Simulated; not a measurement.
With DFT-PBEsol with PAW potentials, EuO in the rock salt structure (Fm-3m) relaxes to a = 4.968 Å. Eu has 6 nearest neighbours from 2.48 Å (octahedral); O has 6 nearest neighbours from 2.48 Å (octahedral). Against the elements it lies at -2.90 eV/atom, with no fitted shifts.

Electronic character: metallic (no gap). The magnetic state found is ferromagnetic.

An equation-of-state fit gives a bulk modulus of 111 GPa. The elastic constants imply a Debye temperature near 374 K.

Measured, for comparison: gap (eV) 1.12 [compiled measured gap; temperature not stated; sources disagree; as given in Manish Kothakonda, Aaron D. Kaplan, Eric B. Isaacs et al., ACS Materials Au (2022), arXiv:2208.02841] against 0.00 (no spin–orbit coupling); a (Å) 5.127 [0 K or low temperature; 10 K; as given in arXiv:1203.6771] against 4.968; B₀ (GPa) 118 [room temperature; sources disagree; as given in arXiv:1003.2039] against 111. The calculation is for a static lattice.

The cell was relaxed with PBEsol under the symmetry of its start. The final state is ferromagnetic, chosen from 4 collinear starts compared on coarse meshes (ties went to the first, and starts can fall back to one state), not a proven ground state. Textbook magnetic order: ferromagnetic. Caveat: open 4f shells can settle in a state that is not the lowest. No Hubbard U is applied. As this level gives no gap, shear constants depend on the k-mesh and smearing (Fermi–Dirac, 0.1 eV here). The references are the lowest solids computed at this level, not always the standard phases (solids in place of the gases). Scalar-relativistic: spin–orbit coupling is off unless named, which matters more the heavier the elements.

Potentials: the later of the program's two PAW sets.
